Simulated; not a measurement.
# BiBr$_{3}$, first-principles data

BiBr$_{3}$:
```
BiBr3
1.0
    3.59424     6.22066     0.00000
   -3.59424     6.22066     0.00000
   -2.36654     0.00000     6.48045
Bi Br
2 6
Direct
  0.16637   0.16637   0.00000
  0.83363   0.83363   0.00000
  0.07386   0.58286   0.74688
  0.92614   0.41714   0.25312
  0.58286   0.07386   0.25312
  0.41714   0.92614   0.74688
  0.76274   0.23726   0.74053
  0.23726   0.76274   0.25947
```

Space group C2/m (No. 12); conventional cell a = 7.1885 Å, b = 12.4413 Å, c = 6.8990 Å, α = γ = 90.00°, β = 110.06°.

Method: plane-wave PAW r²SCAN+D4. Geometry: relaxed at this level of theory. Other levels are named where they apply.

Cell and energy:

```
Item                                                           Value
-----------------------------------------------------  -------------
Volume per atom                                             36.22 Å³
Density                                                   5.14 g/cm³
Formation energy from the elements (no fitted shifts)  -0.83 eV/atom
```

Electronic structure:

```
Item                                                                                                                                                    Value
------------------------------------------------  -----------------------------------------------------------------------------------------------------------
Band gap                                                                                                                3.10 eV (smallest direct gap 3.10 eV)
Valence-band maximum                              on the M–A line, 90 % of the way from M (k = -0.052, -0.052, -0.500 in fractions of the reciprocal vectors)
Conduction-band minimum                                                                 at A (k = 0.000, 0.000, 0.500 in fractions of the reciprocal vectors)
Electron effective mass                                                                                                 0.49, 0.49, 2.9 mₑ (principal values)
Electron effective mass with spin–orbit coupling                                                                        0.67, 0.67, 4.6 mₑ (principal values)
Hole effective mass                                                                                                       1.2, 4.8, 8.3 mₑ (principal values)
Hole effective mass with spin–orbit coupling                                                                               1.2, 3.6, 17 mₑ (principal values)
HSE06 gap on the r²SCAN+D4 cell                                                                                                                       3.49 eV
Gap with spin–orbit coupling                                                                                                                          2.18 eV
```

Mechanics:

```
Quantity                             Result
----------------------------------  -------
Bulk modulus (Birch–Murnaghan fit)  9.8 GPa
Pressure derivative B′                  8.8
```

Charges:

```
Item                         Result
-------------  --------------------
Bader charges  Bi +1.52, Br -0.51 e
```

Measured values beside these (the calculation is for a static lattice, so differences also hold thermal and zero-point effects unless the basis says static lattice):

| quantity | measured | r²SCAN+D4 | basis and source |
|---|---|---|---|
| ΔH_f (eV/atom) | -0.72 | -0.83 | room temperature; 298 K; as given in Amanda Wang, Ryan Kingsbury, Matthew McDermott et al., Scientific Reports (2021), doi:10.1038/s41598-021-94550-5 |

The first step of the workflow began from a Materials Project structure, measured or hypothetical; the Crystallography Open Database files this formula in space group No. 12, but the cells were not matched. Its standing as an ambient phase is unchecked. Symmetry was held in the r²SCAN+D4 relaxation; its stability against distortions is not shown here. The references are the lowest solids computed at this level, not always the standard phases. Spin–orbit coupling is left out wherever it is not named.

Potentials: the later of the program's two PAW sets.
